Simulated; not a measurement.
With PBE in a plane-wave PAW code, CaS in the rock salt structure (Fm-3m) relaxes to a = 5.712 Å. Ca has 6 nearest neighbours from 2.86 Å (octahedral); S has 6 nearest neighbours from 2.86 Å (octahedral). Against the elements it lies at -2.17 eV/atom, with no fitted shifts.

The Kohn–Sham gap is 2.38 eV (indirect). The valence maximum lies at Γ and the conduction minimum at X (3 equivalent valleys).

Measured, for comparison: gap (eV) 4.43 [temperature not stated; as given in David Waroquiers, Aurélien Lherbier, Anna Miglio et al., Physical Review B (2013), arXiv:1302.6756] against 2.38; a (Å) 5.689 [room temperature; as given in M J Lucero, T M Henderson, G E Scuseria, Journal of Physics Condensed Matter (2012), arXiv:1111.4515] against 5.712; ΔH_f (eV/atom) -2.45 [room temperature; 298 K; as given in Yubo Zhang, Daniil A. Kitchaev, Julia Yang et al., npj Computational Materials (2018), doi:10.1038/s41524-018-0065-z] against -2.17. The calculation is for a static lattice.

The cell was relaxed with PBE under the symmetry of its start. The references are the lowest solids computed at this level, not always the standard phases.

Potentials: the later of the program's two PAW sets.
